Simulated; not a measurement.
**GaH2I: a spread of methods and bases**

Aim: run GaH2I under a spread of inputs, and see what each costs and gives.

Computed with an electronic-structure code, Gaussian basis. Level: the settings change from run to run.

1 further run of the same task is left out (set aside as unsound or not needed). Runs told in other sessions of the task aren't counted.

**1. The relaxed structure**

The geometry comes from an earlier relaxation with PBE-D4 in a triple-zeta def2 set; it is a stationary point. I takes a core potential in def2 sets; no spin-orbit term is included.

4 atoms, charge 0, spin multiplicity 1.

Atoms are counted from 1 here; the program's logs count them from 0.

Bond lengths: Ga1–H2 1.568 Å, Ga1–H3 1.568 Å, Ga1–I4 2.510 Å. Angles: H2–Ga1–H3 128.7°, H2–Ga1–I4 115.7°, H3–Ga1–I4 115.7°.

As a file:

```
Ga    0.1479    0.2472   -0.0008
H     1.7090    0.1045    0.0132
H    -0.7161    1.5552   -0.0202
I    -1.1408   -1.9069    0.0077
```

**2. wPBEh/def2-mTZVP**

Options: atoms shaken by 0.03 Å.

in.yaml

```yaml
crystal:
  periodic: [false, false, false]
  atoms:
    - {symbol: Ga, position_ang: [0.150861, 0.280167, 0.010796]}
    - {symbol: H, position_ang: [1.708718, 0.093484, -0.015190]}
    - {symbol: H, position_ang: [-0.683461, 1.555672, 0.012989]}
    - {symbol: I, position_ang: [-1.127216, -1.930628, -0.010622]}
basis:
  gaussian: {orbitals: def2-mTZVP}
hamiltonian: {xc: {name: wPBEh}}
scf: {omitted_lower_state_checks: [starts]}
```

The run is started by

```sh
$ dft run in.yaml --threads 4 --pin off --events-out ev --progress --plain --max-ram 3916MiB
```

The log of the run:

```text
Functional definition: wPBEh
  name "wPBEh"
  cite "Heyd, Scuseria & Ernzerhof, J. Chem. Phys. 118, 8207 (2003) doi:10.1063/1.1564060"
  cite "Krukau, Vydrov, Izmaylov & Scuseria, J. Chem. Phys. 125, 224106 (2006) doi:10.1063/1.2404663"
  cite "Heyd & Scuseria, J. Chem. Phys. 120, 7274 (2004) doi:10.1063/1.1668634"
  cite "Ernzerhof & Perdew, J. Chem. Phys. 109, 3313 (1998) doi:10.1063/1.476928"
  cite "Perdew, Burke & Ernzerhof, Phys. Rev. Lett. 77, 3865 (1996) doi:10.1103/PhysRevLett.77.3865"
  parent pbe
  parameter a = 0.25
  parameter omega = 0.11/bohr
  exchange = wpbe_x - a*pbe_x_sr(omega) + a*exact_x_sr(omega)
  correlation = pbe_c
these checks for a lower state are left out or cut short: starts
737 factors; integrals over basis functions are off by at most 6.8e-4 eV
68 factors; integrals over basis functions are off by at most 6.6e-7 eV
mean field evaluation 1: about -60502.6434 eV, gradient 2.4e1 eV
mean field evaluation 2: about -60502.3382 eV, gradient 3.3e1 eV
mean field evaluation 4: about -60503.3677 eV, gradient 9.1e-1 eV
mean field evaluation 8: about -60503.3803 eV, gradient 3.6e-2 eV
mean field evaluation 16: about -60503.3803 eV, gradient 1.6e-5 eV
mean field -60503.38026124 eV, -2223.4582139365 hartree, gradient 1.6e-5 eV, S^2 0.000000; 0 other end points of the search recorded, 0 dependent functions left out
reference -60503.38029502 eV, -2223.4582151780 hartree; 29, 29 occupied and 49, 49 virtual orbitals, 737 factors
Total energy: -60503.38029502 eV, -2223.4582151780 hartree
Checks for a lower state left out: starts
```

Wall time 0.7 s (4 threads of Arm Neoverse V2, shared host).

**3. revPBE0/def2-SVP**

Set apart from the defaults: charge -1, multiplicity 2, restricted open-shell orbitals, D3(BJ) dispersion, relativity set to scalar, the search for lower states set to full.

in.yaml

```yaml
crystal:
  periodic: [false, false, false]
  atoms:
    - {symbol: Ga, position_ang: [0.147883, 0.247212, -0.000818]}
    - {symbol: H, position_ang: [1.709028, 0.104481, 0.013246]}
    - {symbol: H, position_ang: [-0.716081, 1.555246, -0.020162]}
    - {symbol: I, position_ang: [-1.140830, -1.906930, 0.007734]}
basis:
  gaussian: {orbitals: def2-SVP}
total_charge: -1
magnetization: {spin_polarized: false, initial_magnetization: 1}
hamiltonian: {xc: {name: revPBE0}, dispersion: d3bj, pseudopotentials: {relativity: scalar}}
scf: {lower_state_search: full}
```

Same command.

The log of the run, cut to the lines that bear on the results:

```text
Functional definition: revPBE0
  name "revPBE0"
  cite "Zhang & Yang, Phys. Rev. Lett. 80, 890 (1998) doi:10.1103/PhysRevLett.80.890"
  cite "Adamo & Barone, J. Chem. Phys. 110, 6158 (1999) doi:10.1063/1.478522"
  cite "Perdew, Burke & Ernzerhof, Phys. Rev. Lett. 77, 3865 (1996) doi:10.1103/PhysRevLett.77.3865"
[...]
761 factors; integrals over basis functions are off by at most 1.4e-3 eV
[...]
mean field -60913.19023633 eV, -2238.5184527419 hartree, gradient 4.8e-5 eV, S^2 0.750000; 6 other end points of the search recorded, 0 dependent functions left out
reference -60913.19026769 eV, -2238.5184538944 hartree; 30, 29 occupied and 38, 39 virtual orbitals, 761 factors
Total energy: -60913.32081797 eV, -2238.5232515287 hartree
Relativity: scalar
```

Wall time 2.6 s (4 threads of Arm Neoverse V2, shared host).

**4. HSE06/def2-TZVPP**

in.yaml

```yaml
crystal:
  periodic: [false, false, false]
  atoms:
    - {symbol: Ga, position_ang: [0.147883, 0.247212, -0.000818]}
    - {symbol: H, position_ang: [1.709028, 0.104481, 0.013246]}
    - {symbol: H, position_ang: [-0.716081, 1.555246, -0.020162]}
    - {symbol: I, position_ang: [-1.140830, -1.906930, 0.007734]}
basis:
  gaussian: {orbitals: def2-TZVPP}
hamiltonian: {xc: {name: HSE06}}
output: {forces: true}
```

The command is unchanged.

The log of the run, cut to the lines that bear on the results:

```text
Functional definition: HSE06
  name "HSE06"
  cite "Heyd, Scuseria & Ernzerhof, J. Chem. Phys. 118, 8207 (2003) doi:10.1063/1.1564060"
  cite "Krukau, Vydrov, Izmaylov & Scuseria, J. Chem. Phys. 125, 224106 (2006) doi:10.1063/1.2404663"
  cite "Heyd & Scuseria, J. Chem. Phys. 120, 7274 (2004) doi:10.1063/1.1668634"
  cite "Ernzerhof & Perdew, J. Chem. Phys. 109, 3313 (1998) doi:10.1063/1.476928"
  cite "Perdew, Burke & Ernzerhof, Phys. Rev. Lett. 77, 3865 (1996) doi:10.1103/PhysRevLett.77.3865"
  parent pbe
[...]
  # The whole range is PBE's own exchange, as in plane waves. The composition of these papers is wPBEh.
[...]
949 factors; their error is unknown
70 factors; integrals over basis functions are off by at most 6.2e-7 eV
[...]
mean field -60506.02432563 eV, -2223.5553815106 hartree, gradient 3.9e-5 eV, S^2 0.000000; 0 other end points of the search recorded, 0 dependent functions left out
[...]
reference -60506.02435936 eV, -2223.5553827501 hartree; 29, 29 occupied and 97, 97 virtual orbitals, 949 factors
Total energy: -60506.02435936 eV, -2223.5553827501 hartree
Atom 0 at     0.147883     0.247212    -0.000818 Å, force    -0.024350    -0.040685    -0.000910 eV/Å
Atom 1 at     1.709028     0.104481     0.013246 Å, force    -0.157946     0.019691    -0.001075 eV/Å
Atom 2 at    -0.716081     1.555246    -0.020162 Å, force     0.092033    -0.129956     0.002370 eV/Å
Atom 3 at    -1.140830    -1.906930     0.007734 Å, force     0.090263     0.150950    -0.000385 eV/Å
Dipole moment:     0.171795     0.287175    -0.001021 e Å
```

Wall time 1.1 s (4 threads of Arm Neoverse V2, shared host).

Largest force 0.176 eV/Å, dipole 1.61 D.

**5. rPW86-PBE/def2-SVPD**

Set apart from the defaults: charge +1, multiplicity 2, atoms shaken by 0.15 Å, a grid of angular degree 23, relativity set to none.

in.yaml

```yaml
crystal:
  periodic: [false, false, false]
  atoms:
    - {symbol: Ga, position_ang: [-0.078244, 0.461381, 0.298348]}
    - {symbol: H, position_ang: [1.646349, -0.020411, -0.011334]}
    - {symbol: H, position_ang: [-0.842048, 1.418907, -0.007691]}
    - {symbol: I, position_ang: [-0.779526, -1.963472, -0.147964]}
basis:
  gaussian: {orbitals: def2-SVPD, final_grid: {core_spheres: 8, valence_spheres: 7, degree: 23}}
total_charge: 1
magnetization: {spin_polarized: true, initial_magnetization: 1}
hamiltonian: {xc: {name: rPW86-PBE}, pseudopotentials: {relativity: none}}
```

The command is unchanged.

The log of the run:

```text
Functional definition: rPW86-PBE
  name "rPW86-PBE"
  cite "Murray, Lee & Langreth, J. Chem. Theory Comput. 5, 2754 (2009) doi:10.1021/ct900365q"
  cite "Perdew, Burke & Ernzerhof, Phys. Rev. Lett. 77, 3865 (1996) doi:10.1103/PhysRevLett.77.3865"
  parent pbe
  exchange = rpw86_x
  correlation = pbe_c
924 factors; their error is unknown
mean field evaluation 1: about -60521.4579 eV, gradient 2.4e1 eV
mean field evaluation 2: about -60518.1701 eV, gradient 3.7e1 eV
mean field evaluation 4: about -60523.3430 eV, gradient 3.9e0 eV
mean field evaluation 8: about -60523.4620 eV, gradient 1.0e-1 eV
mean field evaluation 16: about -60523.4621 eV, gradient 4.4e-5 eV
mean field evaluation 32: about -60523.1376 eV, gradient 1.5e0 eV
mean field -60523.46211594 eV, -2224.1962084849 hartree, gradient 2.1e-5 eV, S^2 0.754289; 4 other end points of the search recorded, 0 dependent functions left out
reference -60523.46221901 eV, -2224.1962122725 hartree; 29, 28 occupied and 60, 61 virtual orbitals, 924 factors
Total energy: -60523.46221901 eV, -2224.1962122725 hartree
```

Run time: 1.4 s. Hardware: 4 threads of Arm Neoverse V2, shared host.

⟨S²⟩ 0.754.

**6. The runs in one table**

```tsv
level	charge	multiplicity	geometry	functions	energy (eV)	time
wPBEh/def2-mTZVP	0	1	shaken	78	-60503.380	0.7 s
revPBE0/def2-SVP	-1	2	relaxed	68	-60913.321	2.6 s
HSE06/def2-TZVPP	0	1	relaxed	126	-60506.024	1.1 s
rPW86-PBE/def2-SVPD	1	2	shaken	89	-60523.462	1.4 s
```

**7. Results**

| quantity | value |
| --- | --- |
| runs | 4 |
| quickest | wPBEh/def2-mTZVP, 0.7 s |
| slowest | revPBE0/def2-SVP, 2.6 s |

The runs differ in state or geometry as well as level, so their energies can't be set against each other. revPBE0/def2-SVP took 4 times as long as wPBEh/def2-mTZVP. The jobs differ in tasks and options as well as level. At the PBE-D4/def2-TZVP geometry and in the same state, the sound runs without point charges leave forces up to 0.18 eV/Å (HSE06/def2-TZVPP).
